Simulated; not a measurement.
# H2O2 (triplet): correlated methods under varied settings at distance O1–H3 along a hydrogen transfer = 1.123 Å

Aim: run H2O2 (triplet) at one geometry under a spread of methods and options, and see what each costs and gives.

Program: an electronic-structure code, Gaussian basis. Level of theory: the settings change from run to run. These are calculated values, not measurements.

9 further runs of the same task are left out: 8 that didn't finish, 1 set aside as unsound or not needed.

### 1 The system

The geometry derives from fragments relaxed apart (PBE0/def2-TZVP) and kept rigid, so it is no stationary point. A hydrogen atom is moved between rigid fragments.

4 atoms, charge 0, spin multiplicity 3.

Atoms are counted from 1 here; the program's logs count them from 0.

Bond lengths: O1–H2 0.960 Å, O1–H3 1.123 Å. Angles: H2–O1–H3 105.1°.

### 2 BCCD(T) on ROHF/cc-pVDZ

The input, in.yaml:

```yaml
crystal:
  periodic: [false, false, false]
  atoms:
    - {symbol: O, position_ang: [-1.211686, -0.027457, 0.000000]}
    - {symbol: H, position_ang: [-1.460996, 0.899119, 0.000000]}
    - {symbol: H, position_ang: [-0.088686, -0.027457, 0.000000]}
    - {symbol: O, position_ang: [1.309314, -0.027457, 0.000000]}
basis:
  gaussian: {orbitals: cc-pVDZ}
magnetization: {spin_polarized: false, initial_magnetization: 2}
correlation: {method: bccd_t, electrons: valence}
accuracy: high
```

On the command line:

```console
$ dft run in.yaml --threads 1 --pin off --events-out ev --progress --plain --max-ram 2393MiB
```

The program printed, shortened:

```text
Functional definition: HF
  name "HF"
  cite "Fock, Z. Phys. 61, 126 (1930) doi:10.1007/BF01340294"
  parent pbe
[...]
701 factors; integrals over basis functions are off by at most 3.1e-9 eV
[...]
mean field -4102.67271627 eV, -150.7704414316 hartree, gradient 1.3e-8 eV, S^2 2.000000; 13 other end points of the search recorded, 0 dependent functions left out
[...]
determinant -4102.67271627 eV, -150.7704414316 hartree, with singles and doubles -4112.00727629 eV, -151.1134801852 hartree
determinant -4102.47354232 eV, -150.7631219238 hartree, with singles and doubles -4112.03783184 eV, -151.1146030807 hartree
determinant -4102.45331417 eV, -150.7623785530 hartree, with singles and doubles -4112.01286881 eV, -151.1136857063 hartree
determinant -4100.48930800 eV, -150.6902026574 hartree, with singles and doubles -4109.87046920 eV, -151.0349539728 hartree
determinant -4102.67271627 eV, -150.7704414316 hartree, with singles and doubles -4111.99748810 eV, -151.1131204758 hartree
determinant -4102.47354232 eV, -150.7631219238 hartree, with singles and doubles -4112.05078108 eV, -151.1150789566 hartree
determinant -4102.45331417 eV, -150.7623785530 hartree, with singles and doubles -4112.01622896 eV, -151.1138091894 hartree
[...]
2 core orbitals not correlated: weight in the atoms' cores, before any rotation towards them, 1.000 or more for the frozen orbitals, at most 0.000 for the correlated occupied ones
reference -4102.47354231 eV, -150.7631219235 hartree; 8, 6 occupied and 28, 30 virtual orbitals, 701 factors
second order -8.71417851 eV of doubles, -0.12090637 eV of singles
cycle   1  -9.57921334 eV  change   -2.0e-3 eV  update   2.6e-2
[...]
cycle  31  -9.56407926 eV  change   -1.3e-9 eV  update   1.5e-9
perturbative correction -0.17090565 eV, -0.0062806666 hartree
Total energy: -4112.20852722 eV, -151.1208760203 hartree
```

Run time: 11 s. Hardware: 1 thread of AMD EPYC 7R43, shared host.

From the report: correlation -9.7350 eV; largest double amplitude 0.04.

### 3 NEVPT4(SD)(6,5)/STO-3G

Changes to in.yaml since step 2:

```diff
@@ -8,5 +8,5 @@
 basis:
-  gaussian: {orbitals: cc-pVDZ}
+  gaussian: {orbitals: STO-3G}
 magnetization: {spin_polarized: false, initial_magnetization: 2}
-correlation: {method: bccd_t, electrons: valence}
-accuracy: high
+correlation: {method: fic_nevpt4_sd, electrons: all, active_space: {window: {electrons: 6, orbitals: 5}}}
+scf: {lower_state_search: off}
```

The command is unchanged.

The program printed, shortened:

```text
Functional definition: HF
  name "HF"
  cite "Fock, Z. Phys. 61, 126 (1930) doi:10.1007/BF01340294"
  parent pbe
[...]
157 factors; integrals over basis functions are off by at most 1.5e-5 eV
[...]
mean field -4047.29371173 eV, -148.7353005519 hartree, gradient 9.8e-7 eV, S^2 2.000000; 0 other end points of the search recorded, 0 dependent functions left out
reference -4047.29371173 eV, -148.7353005519 hartree; 10, 8 occupied and 2, 4 virtual orbitals, 157 factors
state -4048.02057658 eV, -148.7620123424 hartree
state -4048.02057658 eV, -148.7620123424 hartree; corrected -4048.84084609 eV, -148.7921566909 hartree
Total energy: -4048.84084609 eV, -148.7921566909 hartree
Checks for a lower state left out: stability, starts, cluster_reference, orbital_swaps, neighbouring_geometries, increment
```

Run time: 0.51 s. Hardware: 1 thread of AMD EPYC 7R43, shared host.

From the report: 48 determinants; active occupations 2.00, 1.97, 1.00, 1.00, 0.03.

### 4 NEVPT4(SD)(12,7)/6-31G

Changes to in.yaml since step 3:

```diff
@@ -8,5 +8,5 @@
 basis:
-  gaussian: {orbitals: STO-3G}
+  gaussian: {orbitals: 6-31G}
 magnetization: {spin_polarized: false, initial_magnetization: 2}
-correlation: {method: fic_nevpt4_sd, electrons: all, active_space: {window: {electrons: 6, orbitals: 5}}}
-scf: {lower_state_search: off}
+correlation: {method: fic_nevpt4_sd, electrons: outside_noble_gas, active_space: {window: {electrons: 12, orbitals: 7}}}
+accuracy: high
```

Same command.

The program printed, shortened:

```text
Functional definition: HF
  name "HF"
  cite "Fock, Z. Phys. 61, 126 (1930) doi:10.1007/BF01340294"
  parent pbe
[...]
393 factors; integrals over basis functions are off by at most 3.4e-9 eV
[...]
mean field -4101.25110734 eV, -150.7181982668 hartree, gradient 2.8e-8 eV, S^2 2.000000; 9 other end points of the search recorded, 0 dependent functions left out
reference -4101.25110734 eV, -150.7181982668 hartree; 10, 8 occupied and 12, 14 virtual orbitals, 393 factors
state -4101.25111364 eV, -150.7181984984 hartree
state -4101.25111364 eV, -150.7181984984 hartree; corrected -4106.57296302 eV, -150.9137728560 hartree
state -4099.04394757 eV, -150.6370866415 hartree
state -4099.04394757 eV, -150.6370866415 hartree; corrected -4104.54342173 eV, -150.8391885891 hartree
state -4101.25111364 eV, -150.7181984984 hartree; corrected -4106.57296302 eV, -150.9137728560 hartree
WARN: 5 active orbitals are nearly empty or full. The corrections depend on them more than the energy does, and are more stable in an active space without them
Total energy: -4106.57296302 eV, -150.9137728560 hartree
```

Wall time 1.9 s (1 thread of AMD EPYC 7R43, shared host).

From the report: 20 determinants; active occupations 2.00, 2.00, 2.00, 2.00, 2.00, 1.00, 1.00. The report marks this result as in doubt.

### 5 CCSD(T)/6-31G*

The input, in.yaml:

```yaml
crystal:
  periodic: [false, false, false]
  atoms:
    - {symbol: O, position_ang: [-1.211686, -0.027457, 0.000000]}
    - {symbol: H, position_ang: [-1.460996, 0.899119, 0.000000]}
    - {symbol: H, position_ang: [-0.088686, -0.027457, 0.000000]}
    - {symbol: O, position_ang: [1.309314, -0.027457, 0.000000]}
basis:
  gaussian: {orbitals: "6-31G*", fitting: {mean_field: def2-universal-jkfit}, point_charges: [{charge: 0.50, position_ang: [4.731, -0.357, -0.223]}]}
magnetization: {spin_polarized: true, initial_magnetization: 2}
hamiltonian: {xc: {name: PBE0}, pseudopotentials: {relativity: scalar}}
correlation: {method: ccsd_t, electrons: all}
accuracy: high
scf: {lower_state_search: full}
```

The command is unchanged.

The program printed, shortened:

```text
Functional definition: PBE0
  name "PBE0"
  cite "Adamo & Barone, J. Chem. Phys. 110, 6158 (1999) doi:10.1063/1.478522"
  cite "Perdew, Burke & Ernzerhof, Phys. Rev. Lett. 77, 3865 (1996) doi:10.1103/PhysRevLett.77.3865"
  parent pbe
[...]
190 factors; integrals over basis functions are off by at most 2.3e-2 eV
[...]
mean field -4119.53566835 eV, -151.3901434905 hartree, gradient 3.7e-8 eV, S^2 2.013277; 10 other end points of the search recorded, 0 dependent functions left out
reference -4104.04591352 eV, -150.8209054998 hartree; 10, 8 occupied and 24, 26 virtual orbitals, 190 factors
second order -8.78187378 eV of doubles, -0.31789916 eV of singles
cycle   1  -9.08151319 eV  change    2.1e-2 eV  update   7.6e-2
[...]
cycle  54  -9.42324987 eV  change  -2.1e-10 eV  update   1.2e-9
perturbative correction -0.14904874 eV, -0.0054774401 hartree
Total energy: -4113.61821213 eV, -151.1726809853 hartree
Relativity: scalar
```

Run time: 11 s. Hardware: 1 thread of AMD EPYC 7R43, shared host.

From the report: ⟨S²⟩ of the determinant 2.013 (pure triplet: 2.00); correlation -9.5723 eV; T1 0.026; largest double amplitude 0.06. The orbitals are Kohn-Sham ones, so correlation energy and T1 don't compare with those on Hartree-Fock orbitals.

### 6 CASSCF(2,7)/6-31G*

The input, in.yaml:

```yaml
crystal:
  periodic: [false, false, false]
  atoms:
    - {symbol: O, position_ang: [-1.211686, -0.027457, 0.000000]}
    - {symbol: H, position_ang: [-1.460996, 0.899119, 0.000000]}
    - {symbol: H, position_ang: [-0.088686, -0.027457, 0.000000]}
    - {symbol: O, position_ang: [1.309314, -0.027457, 0.000000]}
basis:
  gaussian: {orbitals: "6-31G*"}
magnetization: {spin_polarized: false, initial_magnetization: 2}
correlation: {active_space: {window: {electrons: 2, orbitals: 7}}}
output: {forces: true}
```

The command is unchanged.

The program printed, shortened:

```text
Functional definition: HF
  name "HF"
  cite "Fock, Z. Phys. 61, 126 (1930) doi:10.1007/BF01340294"
  parent pbe
[...]
314 factors; integrals over basis functions are off by at most 8.6e-4 eV
[...]
mean field -4101.97720827 eV, -150.7448819838 hartree, gradient 1.4e-6 eV, S^2 2.000000; 9 other end points of the search recorded, 0 dependent functions left out
reference -4101.97720827 eV, -150.7448819838 hartree; 10, 8 occupied and 24, 26 virtual orbitals, 314 factors
state -4102.15987960 eV, -150.7515950315 hartree
[...]
Total energy: -4102.15987960 eV, -150.7515950315 hartree
Atom 0 at    -1.211686    -0.027457     0.000000 Å, force     4.393457     0.591123     0.000000 eV/Å
Atom 1 at    -1.460996     0.899119     0.000000 Å, force     0.129045    -0.637776     0.000000 eV/Å
Atom 2 at    -0.088686    -0.027457     0.000000 Å, force    -7.078474     0.112336    -0.000000 eV/Å
Atom 3 at     1.309314    -0.027457     0.000000 Å, force     2.555971    -0.065683     0.000000 eV/Å
Dipole moment:     0.585648     0.339390    -0.000000 e Å
```

Wall time 2.3 s (1 thread of AMD EPYC 7R43, shared host).

From the report: 49 determinants; active occupations 1.00, 1.00, 0.00, 0.00, 0.00, 0.00, 0.00.

### 7 BCCD(T) on ROHF/cc-pVDZ

Changes to in.yaml since step 6:

```diff
@@ -8,5 +8,5 @@
 basis:
-  gaussian: {orbitals: "6-31G*"}
+  gaussian: {orbitals: cc-pVDZ}
 magnetization: {spin_polarized: false, initial_magnetization: 2}
-correlation: {active_space: {window: {electrons: 2, orbitals: 7}}}
-output: {forces: true}
+correlation: {method: bccd_t, electrons: outside_noble_gas}
+accuracy: high
```

The command is unchanged.

The program printed, shortened:

```text
Functional definition: HF
  name "HF"
  cite "Fock, Z. Phys. 61, 126 (1930) doi:10.1007/BF01340294"
  parent pbe
[...]
701 factors; integrals over basis functions are off by at most 3.1e-9 eV
[...]
mean field -4102.67271627 eV, -150.7704414316 hartree, gradient 1.3e-8 eV, S^2 2.000000; 13 other end points of the search recorded, 0 dependent functions left out
[...]
determinant -4102.67271627 eV, -150.7704414316 hartree, with singles and doubles -4112.00727629 eV, -151.1134801852 hartree
determinant -4102.47354232 eV, -150.7631219238 hartree, with singles and doubles -4112.03783184 eV, -151.1146030807 hartree
determinant -4102.45331417 eV, -150.7623785530 hartree, with singles and doubles -4112.01286881 eV, -151.1136857063 hartree
determinant -4100.48930800 eV, -150.6902026574 hartree, with singles and doubles -4109.87046920 eV, -151.0349539728 hartree
determinant -4102.67271627 eV, -150.7704414316 hartree, with singles and doubles -4111.99748810 eV, -151.1131204758 hartree
determinant -4102.47354232 eV, -150.7631219238 hartree, with singles and doubles -4112.05078108 eV, -151.1150789566 hartree
determinant -4102.45331417 eV, -150.7623785530 hartree, with singles and doubles -4112.01622896 eV, -151.1138091894 hartree
[...]
2 core orbitals not correlated: weight in the atoms' cores, before any rotation towards them, 1.000 or more for the frozen orbitals, at most 0.000 for the correlated occupied ones
reference -4102.47354231 eV, -150.7631219235 hartree; 8, 6 occupied and 28, 30 virtual orbitals, 701 factors
second order -8.71417851 eV of doubles, -0.12090637 eV of singles
cycle   1  -9.57921334 eV  change   -2.0e-3 eV  update   2.6e-2
[...]
cycle  31  -9.56407926 eV  change   -1.3e-9 eV  update   1.5e-9
perturbative correction -0.17090565 eV, -0.0062806666 hartree
Total energy: -4112.20852722 eV, -151.1208760203 hartree
```

Wall time 10 s (1 thread of AMD EPYC 7R43, shared host).

From the report: correlation -9.7350 eV; largest double amplitude 0.04.

### 8 CASSCF(8,7)/cc-pVDZ

Changes to in.yaml since step 7:

```diff
@@ -10,3 +10,3 @@
 magnetization: {spin_polarized: false, initial_magnetization: 2}
-correlation: {method: bccd_t, electrons: outside_noble_gas}
-accuracy: high
+correlation: {active_space: {window: {electrons: 8, orbitals: 7}}}
+output: {forces: true}
```

Same command.

The program printed, shortened:

```text
Functional definition: HF
  name "HF"
  cite "Fock, Z. Phys. 61, 126 (1930) doi:10.1007/BF01340294"
  parent pbe
[...]
343 factors; integrals over basis functions are off by at most 1.4e-3 eV
[...]
mean field -4102.67269309 eV, -150.7704405798 hartree, gradient 9.5e-7 eV, S^2 2.000000; 11 other end points of the search recorded, 0 dependent functions left out
reference -4102.67269309 eV, -150.7704405798 hartree; 10, 8 occupied and 28, 30 virtual orbitals, 343 factors
state -4104.16929728 eV, -150.8254397691 hartree
[...]
Total energy: -4104.16929728 eV, -150.8254397691 hartree
Atom 0 at    -1.211686    -0.027457     0.000000 Å, force     3.546982    -0.776623     0.000000 eV/Å
Atom 1 at    -1.460996     0.899119     0.000000 Å, force     0.069265     0.545936    -0.000000 eV/Å
Atom 2 at    -0.088686    -0.027457     0.000000 Å, force    -6.250302     0.272729     0.000000 eV/Å
Atom 3 at     1.309314    -0.027457     0.000000 Å, force     2.634054    -0.042042    -0.000000 eV/Å
Dipole moment:     0.549123     0.290660     0.000000 e Å
```

Wall time 6 s (1 thread of AMD EPYC 7R43, shared host).

From the report: 1,225 determinants; active occupations 2.00, 1.98, 1.97, 1.00, 1.00, 0.03, 0.02.

### 9 CISD/def2-TZVP

Changes to in.yaml since step 8:

```diff
@@ -8,5 +8,4 @@
 basis:
-  gaussian: {orbitals: cc-pVDZ}
+  gaussian: {orbitals: def2-TZVP}
 magnetization: {spin_polarized: false, initial_magnetization: 2}
-correlation: {active_space: {window: {electrons: 8, orbitals: 7}}}
-output: {forces: true}
+correlation: {active_space: {ras: {orbitals: [6, 2, 64], electrons: 14, max_holes: 2, max_particles: 2}, fixed_orbitals: true}}
```

Same command.

The program printed:

```text
Functional definition: HF
  name "HF"
  cite "Fock, Z. Phys. 61, 126 (1930) doi:10.1007/BF01340294"
  parent pbe
  exchange = exact_x
  correlation = 0
510 factors; integrals over basis functions are off by at most 1.3e-3 eV
mean field evaluation 1: about -4100.5128 eV, gradient 4.1e1 eV
mean field evaluation 2: about -4100.5137 eV, gradient 4.1e1 eV
mean field evaluation 4: about -4102.7131 eV, gradient 2.3e1 eV
mean field evaluation 8: about -4104.1699 eV, gradient 7.6e-1 eV
mean field evaluation 16: about -4104.1736 eV, gradient 1.9e-5 eV
mean field evaluation 32: about -4104.1711 eV, gradient 8.6e-2 eV
mean field evaluation 64: about -4103.9293 eV, gradient 9.3e-1 eV
mean field evaluation 96: about -4043.6242 eV, gradient 7.6e1 eV
mean field -4104.17363020 eV, -150.8255990010 hartree, gradient 2.0e-6 eV, S^2 2.000000; 8 other end points of the search recorded, 0 dependent functions left out
reference -4104.17363020 eV, -150.8255990010 hartree; 10, 8 occupied and 64, 66 virtual orbitals, 510 factors
state -4115.16568168 eV, -151.2295494422 hartree
Total energy: -4115.16568168 eV, -151.2295494422 hartree
```

It took 38 s on 1 thread of AMD EPYC 7R43, shared host; peak memory 0.41 GiB.

From the report: 640,664 determinants.

### 10 The runs in one table

 † marks a result that the program doubts.

```
                                                                   level         correlated  functions  energy (eV)    time
                                                 BCCD(T) on ROHF/cc-pVDZ            valence         38   -4112.2085    11 s
                                                  NEVPT4(SD)(6,5)/STO-3G                all         12   -4048.8408  0.51 s
                                                NEVPT4(SD)(12,7)/6-31G †  outside noble gas         22   -4106.5730   1.9 s
CCSD(T)/6-31G* (beside a point charge, on PBE0 orbitals, relativity set)                all         34   -4113.6182    11 s
                                                      CASSCF(2,7)/6-31G*                            34   -4102.1599   2.3 s
                                                 BCCD(T) on ROHF/cc-pVDZ  outside noble gas         38   -4112.2085    10 s
                                                     CASSCF(8,7)/cc-pVDZ                            38   -4104.1693     6 s
                                                          CISD/def2-TZVP  outside noble gas         74   -4115.1657    38 s
```

### 11 Outcome

| quantity | value |
| --- | --- |
| runs | 8 |
| quickest | NEVPT4(SD)(6,5)/STO-3G, 0.51 s |
| slowest | CISD/def2-TZVP, 38 s |

In words: Total energies in different bases, with other cores or another treatment of relativity can't be set against each other. CISD/def2-TZVP took 75 times as long as NEVPT4(SD)(6,5)/STO-3G; the jobs differ in more than the method.
